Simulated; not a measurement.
# BNH (doublet): CAM-B3LYP, wB97M-V, B2PLYP, RPA-PBE over a scan of the angle B1–N2–H3, 6-31G, part 2 of 3

Gaussian basis; 6-31G, all electrons in the functionals, frozen cores in the correlation of double hybrids and RPA.

## (11) wB97M-V, 108.4°

The input, in.yaml:

```yaml
crystal:
  periodic: [false, false, false]
  atoms:
    - {symbol: B, position_ang: [0.396850, 0.000000, 0.613089]}
    - {symbol: N, position_ang: [-0.324723, 0.000000, -0.387397]}
    - {symbol: H, position_ang: [0.255928, 0.000000, -1.192490]}
basis:
  gaussian: {orbitals: 6-31G}
magnetization: {spin_polarized: true, initial_magnetization: 1}
hamiltonian: {xc: {name: wB97M-V}}
output: {forces: true, orbitals: {seedname: orbitals}}
```

On the command line:

```sh
$ dft run in.yaml --threads 1 --pin off --events-out ev --progress --plain --max-ram 2393MiB
```

The log of the run:

```text
Functional definition: wB97M-V
  name "wB97M-V"
  cite "Mardirossian & Head-Gordon, J. Chem. Phys. 144, 214110 (2016) doi:10.1063/1.4952647"
  cite "Becke, J. Chem. Phys. 107, 8554 (1997) doi:10.1063/1.475007"
  cite "Vydrov & Van Voorhis, J. Chem. Phys. 133, 244103 (2010) doi:10.1063/1.3521275"
  # Of w^i u^j: cxij and so on, Table III.
  parameter omega = 0.3/bohr
  parameter cx = 0.15
  parameter cx01 = 1.007
  parameter cx10 = 0.259
  parameter css00 = 0.443
  parameter css04 = -1.437
  parameter css10 = -4.535
  parameter css20 = -3.390
  parameter css43 = 4.278
  parameter cos00 = 1.000
  parameter cos10 = 1.358
  parameter cos20 = 2.924
  parameter cos21 = -8.812
  parameter cos60 = -1.390
  parameter cos61 = 9.142
  parameter b = 6.0
  parameter c = 0.01
  gx(w, u) = 1 - cx + cx01*u + cx10*w
  gss(w, u) = css00 + css04*u^4 + css10*w + css20*w^2 + css43*w^4*u^3
  gos(w, u) = cos00 + cos10*w + (cos20 + cos21*u)*w^2 + (cos60 + cos61*u)*w^6
  exchange = spin_sum(e_x_unif_sr(omega)*gx(b97_w, b97_u_x)) + cx*exact_x_sr(omega) + exact_x_lr(omega)
  correlation = spin_sum(e_c_pw_mod_same_spin*gss(b97_w, b97_u_same))
      + integral(e_c_pw_mod_opposite_spin*gos(b97_w_opposite, b97_u_opposite)) + vv10(b, c)
290 factors; integrals over basis functions are off by at most 2.3e-4 eV
91 factors; integrals over basis functions are off by at most 4.5e-6 eV
mean field evaluation 1: about -2171.9623 eV, gradient 3.5e1 eV
mean field evaluation 2: about -2164.2384 eV, gradient 5.4e1 eV
mean field evaluation 4: about -2177.5600 eV, gradient 8.8e-1 eV
mean field evaluation 8: about -2177.5958 eV, gradient 7.6e-2 eV
mean field evaluation 16: about -2177.5961 eV, gradient 1.0e-4 eV
mean field -2177.59613292 eV, -80.0251818572 hartree, gradient 4.2e-5 eV, S^2 0.759756; 0 other end points of the search recorded, 0 dependent functions left out
the calculation of the forces begins
reference -2177.59615339 eV, -80.0251826092 hartree; 7, 6 occupied and 13, 14 virtual orbitals, 290 factors
Total energy: -2177.59615339 eV, -80.0251826092 hartree
Atom 0 at     0.396850     0.000000     0.613089 Å, force     1.846396    -0.000000     4.755449 eV/Å
Atom 1 at    -0.324723     0.000000    -0.387397 Å, force    -1.566284    -0.000000    -2.415649 eV/Å
Atom 2 at     0.255928     0.000000    -1.192490 Å, force    -0.280112    -0.000000    -2.339799 eV/Å
Dipole moment:     0.398696     0.000000     0.003320 e Å
```

It took 2.1 s on 1 thread of Arm Neoverse V1, shared host.

From the report: ⟨S²⟩ of the determinant 0.760 (pure doublet: 0.75).

## (12) wB97M-V, 120.1°

The input, in.yaml:

```yaml
crystal:
  periodic: [false, false, false]
  atoms:
    - {symbol: B, position_ang: [0.338700, 0.000000, 0.654965]}
    - {symbol: N, position_ang: [-0.277142, 0.000000, -0.413857]}
    - {symbol: H, position_ang: [0.218427, 0.000000, -1.273940]}
basis:
  gaussian: {orbitals: 6-31G}
magnetization: {spin_polarized: true, initial_magnetization: 1}
hamiltonian: {xc: {name: wB97M-V}}
output: {orbitals: {seedname: orbitals}}
```

The command is unchanged.

The log of the run (excerpt; [...] marks lines left out):

```text
Functional definition: wB97M-V
  name "wB97M-V"
  cite "Mardirossian & Head-Gordon, J. Chem. Phys. 144, 214110 (2016) doi:10.1063/1.4952647"
  cite "Becke, J. Chem. Phys. 107, 8554 (1997) doi:10.1063/1.475007"
  cite "Vydrov & Van Voorhis, J. Chem. Phys. 133, 244103 (2010) doi:10.1063/1.3521275"
  # Of w^i u^j: cxij and so on, Table III.
[...]
  gx(w, u) = 1 - cx + cx01*u + cx10*w
[...]
290 factors; integrals over basis functions are off by at most 2.5e-4 eV
91 factors; integrals over basis functions are off by at most 4.7e-6 eV
[...]
mean field -2177.89358530 eV, -80.0361130303 hartree, gradient 4.2e-5 eV, S^2 0.761547; 0 other end points of the search recorded, 0 dependent functions left out
reference -2177.89360589 eV, -80.0361137870 hartree; 7, 6 occupied and 13, 14 virtual orbitals, 290 factors
Total energy: -2177.89360589 eV, -80.0361137870 hartree
```

It took 2 s on 1 thread of Arm Neoverse V1, shared host.

From the report: ⟨S²⟩ of the determinant 0.762 (pure doublet: 0.75).

## (13) wB97M-V, 141.7°

The input, in.yaml:

```yaml
crystal:
  periodic: [false, false, false]
  atoms:
    - {symbol: B, position_ang: [0.222552, 0.000000, 0.714078]}
    - {symbol: N, position_ang: [-0.182104, 0.000000, -0.451209]}
    - {symbol: H, position_ang: [0.143524, 0.000000, -1.388918]}
basis:
  gaussian: {orbitals: 6-31G}
magnetization: {spin_polarized: true, initial_magnetization: 1}
hamiltonian: {xc: {name: wB97M-V}}
output: {orbitals: {seedname: orbitals}}
```

Same command.

The log of the run (excerpt; [...] marks lines left out):

```text
Functional definition: wB97M-V
  name "wB97M-V"
  cite "Mardirossian & Head-Gordon, J. Chem. Phys. 144, 214110 (2016) doi:10.1063/1.4952647"
  cite "Becke, J. Chem. Phys. 107, 8554 (1997) doi:10.1063/1.475007"
  cite "Vydrov & Van Voorhis, J. Chem. Phys. 133, 244103 (2010) doi:10.1063/1.3521275"
  # Of w^i u^j: cxij and so on, Table III.
[...]
  gx(w, u) = 1 - cx + cx01*u + cx10*w
[...]
290 factors; integrals over basis functions are off by at most 2.8e-4 eV
91 factors; integrals over basis functions are off by at most 4.8e-6 eV
[...]
mean field -2178.29344759 eV, -80.0508076985 hartree, gradient 5.2e-5 eV, S^2 0.763790; 0 other end points of the search recorded, 0 dependent functions left out
reference -2178.29346840 eV, -80.0508084632 hartree; 7, 6 occupied and 13, 14 virtual orbitals, 290 factors
Total energy: -2178.29346840 eV, -80.0508084632 hartree
```

It took 1.9 s on 1 thread of Arm Neoverse V1, shared host.

From the report: ⟨S²⟩ of the determinant 0.764 (pure doublet: 0.75).

## (14) wB97M-V, 155.8°

The input, in.yaml:

```yaml
crystal:
  periodic: [false, false, false]
  atoms:
    - {symbol: B, position_ang: [0.142210, 0.000000, 0.739114]}
    - {symbol: N, position_ang: [-0.116364, 0.000000, -0.467029]}
    - {symbol: H, position_ang: [0.091711, 0.000000, -1.437614]}
basis:
  gaussian: {orbitals: 6-31G}
magnetization: {spin_polarized: true, initial_magnetization: 1}
hamiltonian: {xc: {name: wB97M-V}}
output: {orbitals: {seedname: orbitals}}
```

Same command.

The log of the run (excerpt; [...] marks lines left out):

```text
Functional definition: wB97M-V
  name "wB97M-V"
  cite "Mardirossian & Head-Gordon, J. Chem. Phys. 144, 214110 (2016) doi:10.1063/1.4952647"
  cite "Becke, J. Chem. Phys. 107, 8554 (1997) doi:10.1063/1.475007"
  cite "Vydrov & Van Voorhis, J. Chem. Phys. 133, 244103 (2010) doi:10.1063/1.3521275"
  # Of w^i u^j: cxij and so on, Table III.
[...]
  gx(w, u) = 1 - cx + cx01*u + cx10*w
[...]
290 factors; integrals over basis functions are off by at most 2.5e-4 eV
91 factors; integrals over basis functions are off by at most 5.1e-6 eV
[...]
mean field -2178.45242532 eV, -80.0566500225 hartree, gradient 5.2e-5 eV, S^2 0.764220; 0 other end points of the search recorded, 0 dependent functions left out
reference -2178.45244624 eV, -80.0566507914 hartree; 7, 6 occupied and 13, 14 virtual orbitals, 290 factors
Total energy: -2178.45244624 eV, -80.0566507914 hartree
```

It took 1.7 s on 1 thread of Arm Neoverse V1, shared host.

From the report: ⟨S²⟩ of the determinant 0.764 (pure doublet: 0.75).

## (15) wB97M-V, 180.0°

The input, in.yaml:

```yaml
crystal:
  periodic: [false, false, false]
  atoms:
    - {symbol: B, position_ang: [0.000000, 0.000000, 1.153245]}
    - {symbol: N, position_ang: [0.000000, 0.000000, -0.080303]}
    - {symbol: H, position_ang: [0.000000, 0.000000, -1.072942]}
basis:
  gaussian: {orbitals: 6-31G}
magnetization: {spin_polarized: true, initial_magnetization: 1}
hamiltonian: {xc: {name: wB97M-V}}
output: {forces: true, orbitals: {seedname: orbitals}}
```

Same command.

The log of the run:

```text
Functional definition: wB97M-V
  name "wB97M-V"
  cite "Mardirossian & Head-Gordon, J. Chem. Phys. 144, 214110 (2016) doi:10.1063/1.4952647"
  cite "Becke, J. Chem. Phys. 107, 8554 (1997) doi:10.1063/1.475007"
  cite "Vydrov & Van Voorhis, J. Chem. Phys. 133, 244103 (2010) doi:10.1063/1.3521275"
  # Of w^i u^j: cxij and so on, Table III.
  parameter omega = 0.3/bohr
  parameter cx = 0.15
  parameter cx01 = 1.007
  parameter cx10 = 0.259
  parameter css00 = 0.443
  parameter css04 = -1.437
  parameter css10 = -4.535
  parameter css20 = -3.390
  parameter css43 = 4.278
  parameter cos00 = 1.000
  parameter cos10 = 1.358
  parameter cos20 = 2.924
  parameter cos21 = -8.812
  parameter cos60 = -1.390
  parameter cos61 = 9.142
  parameter b = 6.0
  parameter c = 0.01
  gx(w, u) = 1 - cx + cx01*u + cx10*w
  gss(w, u) = css00 + css04*u^4 + css10*w + css20*w^2 + css43*w^4*u^3
  gos(w, u) = cos00 + cos10*w + (cos20 + cos21*u)*w^2 + (cos60 + cos61*u)*w^6
  exchange = spin_sum(e_x_unif_sr(omega)*gx(b97_w, b97_u_x)) + cx*exact_x_sr(omega) + exact_x_lr(omega)
  correlation = spin_sum(e_c_pw_mod_same_spin*gss(b97_w, b97_u_same))
      + integral(e_c_pw_mod_opposite_spin*gos(b97_w_opposite, b97_u_opposite)) + vv10(b, c)
290 factors; integrals over basis functions are off by at most 1.8e-4 eV
91 factors; integrals over basis functions are off by at most 7.7e-6 eV
mean field evaluation 1: about -2173.2416 eV, gradient 3.4e1 eV
mean field evaluation 2: about -2168.8466 eV, gradient 4.7e1 eV
mean field evaluation 4: about -2178.5388 eV, gradient 8.9e-1 eV
mean field evaluation 8: about -2178.5557 eV, gradient 3.7e-2 eV
mean field evaluation 16: about -2178.5557 eV, gradient 1.8e-5 eV
mean field -2178.55573584 eV, -80.0604466142 hartree, gradient 1.8e-5 eV, S^2 0.764220; 0 other end points of the search recorded, 0 dependent functions left out
the calculation of the forces begins
reference -2178.55575685 eV, -80.0604473859 hartree; 7, 6 occupied and 13, 14 virtual orbitals, 290 factors
Total energy: -2178.55575685 eV, -80.0604473859 hartree
Atom 0 at     0.000000     0.000000     1.153245 Å, force    -0.000000    -0.000000     1.015874 eV/Å
Atom 1 at     0.000000     0.000000    -0.080303 Å, force    -0.000000     0.000000    -0.935113 eV/Å
Atom 2 at     0.000000     0.000000    -1.072942 Å, force    -0.000000    -0.000000    -0.080761 eV/Å
Dipole moment:    -0.000000    -0.000000    -0.088306 e Å
```

Run time: 2.2 s. Hardware: 1 thread of Arm Neoverse V1, shared host.

From the report: ⟨S²⟩ of the determinant 0.764 (pure doublet: 0.75).

## (16) B2PLYP, 67.4°

The input, in.yaml:

```yaml
crystal:
  periodic: [false, false, false]
  atoms:
    - {symbol: B, position_ang: [0.564418, 0.000000, 0.419411]}
    - {symbol: N, position_ang: [-0.461837, 0.000000, -0.265016]}
    - {symbol: H, position_ang: [0.363993, 0.000000, -0.815776]}
basis:
  gaussian: {orbitals: 6-31G}
magnetization: {spin_polarized: true, initial_magnetization: 1}
hamiltonian: {xc: {name: B2PLYP}}
correlation: {electrons: outside_noble_gas}
```

Launched as before.

The log of the run (excerpt; [...] marks lines left out):

```text
Functional definition: B2PLYP
  name "B2PLYP"
  cite "Grimme, J. Chem. Phys. 124, 034108 (2006) doi:10.1063/1.2148954"
  cite "Becke, Phys. Rev. A 38, 3098 (1988) doi:10.1103/PhysRevA.38.3098"
  cite "Lee, Yang & Parr, Phys. Rev. B 37, 785 (1988) doi:10.1103/PhysRevB.37.785"
[...]
290 factors; integrals over basis functions are off by at most 2.1e-4 eV
[...]
mean field -2172.62149386 eV, -79.8423672434 hartree, gradient 3.1e-6 eV, S^2 0.767643; 0 other end points of the search recorded, 0 dependent functions left out
2 core orbitals not correlated: weight in the atoms' cores, before any rotation towards them, 1.000 or more for the frozen orbitals, at most 0.000 for the correlated occupied ones
reference -2172.62158627 eV, -79.8423706397 hartree; 5, 4 occupied and 13, 14 virtual orbitals, 290 factors
second order -5.59405281 eV of doubles, -0.00000000 eV of singles
Total energy: -2174.13198053 eV, -79.8978766049 hartree
```

It took 0.51 s on 1 thread of Arm Neoverse V1, shared host.

From the report: ⟨S²⟩ of the determinant 0.768 (pure doublet: 0.75).

## (17) B2PLYP, 84.1°

The input, in.yaml:

```yaml
crystal:
  periodic: [false, false, false]
  atoms:
    - {symbol: B, position_ang: [0.503772, 0.000000, 0.506291]}
    - {symbol: N, position_ang: [-0.412213, 0.000000, -0.319913]}
    - {symbol: H, position_ang: [0.324882, 0.000000, -0.984762]}
basis:
  gaussian: {orbitals: 6-31G}
magnetization: {spin_polarized: true, initial_magnetization: 1}
hamiltonian: {xc: {name: B2PLYP}}
correlation: {electrons: outside_noble_gas}
```

Launched as before.

The log of the run (excerpt; [...] marks lines left out):

```text
Functional definition: B2PLYP
  name "B2PLYP"
  cite "Grimme, J. Chem. Phys. 124, 034108 (2006) doi:10.1063/1.2148954"
  cite "Becke, Phys. Rev. A 38, 3098 (1988) doi:10.1103/PhysRevA.38.3098"
  cite "Lee, Yang & Parr, Phys. Rev. B 37, 785 (1988) doi:10.1103/PhysRevB.37.785"
[...]
290 factors; integrals over basis functions are off by at most 2.0e-4 eV
[...]
mean field -2173.38542185 eV, -79.8704410793 hartree, gradient 6.0e-6 eV, S^2 0.766716; 1 other end points of the search recorded, 0 dependent functions left out
2 core orbitals not correlated: weight in the atoms' cores, before any rotation towards them, 1.000 or more for the frozen orbitals, at most 0.000 for the correlated occupied ones
reference -2173.38551620 eV, -79.8704445467 hartree; 5, 4 occupied and 13, 14 virtual orbitals, 290 factors
second order -5.54823187 eV of doubles, -0.00000000 eV of singles
Total energy: -2174.88353880 eV, -79.9254958620 hartree
```

Run time: 0.69 s. Hardware: 1 thread of Arm Neoverse V1, shared host.

From the report: ⟨S²⟩ of the determinant 0.767 (pure doublet: 0.75).

## (18) B2PLYP, 108.4°

The input, in.yaml:

```yaml
crystal:
  periodic: [false, false, false]
  atoms:
    - {symbol: B, position_ang: [0.396850, 0.000000, 0.613089]}
    - {symbol: N, position_ang: [-0.324723, 0.000000, -0.387397]}
    - {symbol: H, position_ang: [0.255928, 0.000000, -1.192490]}
basis:
  gaussian: {orbitals: 6-31G}
magnetization: {spin_polarized: true, initial_magnetization: 1}
hamiltonian: {xc: {name: B2PLYP}}
correlation: {electrons: outside_noble_gas}
```

Launched as before.

The log of the run (excerpt; [...] marks lines left out):

```text
Functional definition: B2PLYP
  name "B2PLYP"
  cite "Grimme, J. Chem. Phys. 124, 034108 (2006) doi:10.1063/1.2148954"
  cite "Becke, Phys. Rev. A 38, 3098 (1988) doi:10.1103/PhysRevA.38.3098"
  cite "Lee, Yang & Parr, Phys. Rev. B 37, 785 (1988) doi:10.1103/PhysRevB.37.785"
[...]
290 factors; integrals over basis functions are off by at most 2.3e-4 eV
[...]
mean field -2174.18723908 eV, -79.8999073193 hartree, gradient 2.3e-6 eV, S^2 0.769861; 2 other end points of the search recorded, 0 dependent functions left out
2 core orbitals not correlated: weight in the atoms' cores, before any rotation towards them, 1.000 or more for the frozen orbitals, at most 0.000 for the correlated occupied ones
reference -2174.18733708 eV, -79.8999109207 hartree; 5, 4 occupied and 13, 14 virtual orbitals, 290 factors
second order -5.56194643 eV of doubles, -0.00000000 eV of singles
Total energy: -2175.68906262 eV, -79.9550983162 hartree
```

It took 0.79 s on 1 thread of Arm Neoverse V1, shared host.

From the report: ⟨S²⟩ of the determinant 0.770 (pure doublet: 0.75).

## (19) B2PLYP, 120.1°

The input, in.yaml:

```yaml
crystal:
  periodic: [false, false, false]
  atoms:
    - {symbol: B, position_ang: [0.338700, 0.000000, 0.654965]}
    - {symbol: N, position_ang: [-0.277142, 0.000000, -0.413857]}
    - {symbol: H, position_ang: [0.218427, 0.000000, -1.273940]}
basis:
  gaussian: {orbitals: 6-31G}
magnetization: {spin_polarized: true, initial_magnetization: 1}
hamiltonian: {xc: {name: B2PLYP}}
correlation: {electrons: outside_noble_gas}
```

Same command.

The log of the run (excerpt; [...] marks lines left out):

```text
Functional definition: B2PLYP
  name "B2PLYP"
  cite "Grimme, J. Chem. Phys. 124, 034108 (2006) doi:10.1063/1.2148954"
  cite "Becke, Phys. Rev. A 38, 3098 (1988) doi:10.1103/PhysRevA.38.3098"
  cite "Lee, Yang & Parr, Phys. Rev. B 37, 785 (1988) doi:10.1103/PhysRevB.37.785"
[...]
290 factors; integrals over basis functions are off by at most 2.5e-4 eV
[...]
mean field -2174.49712082 eV, -79.9112952629 hartree, gradient 2.2e-6 eV, S^2 0.772933; 2 other end points of the search recorded, 0 dependent functions left out
2 core orbitals not correlated: weight in the atoms' cores, before any rotation towards them, 1.000 or more for the frozen orbitals, at most 0.000 for the correlated occupied ones
reference -2174.49721983 eV, -79.9112989014 hartree; 5, 4 occupied and 13, 14 virtual orbitals, 290 factors
second order -5.56276989 eV of doubles, -0.00000000 eV of singles
Total energy: -2175.99916770 eV, -79.9664944676 hartree
```

It took 0.78 s on 1 thread of Arm Neoverse V1, shared host.

From the report: ⟨S²⟩ of the determinant 0.773 (pure doublet: 0.75).

(Continued in part 3 of 3.)
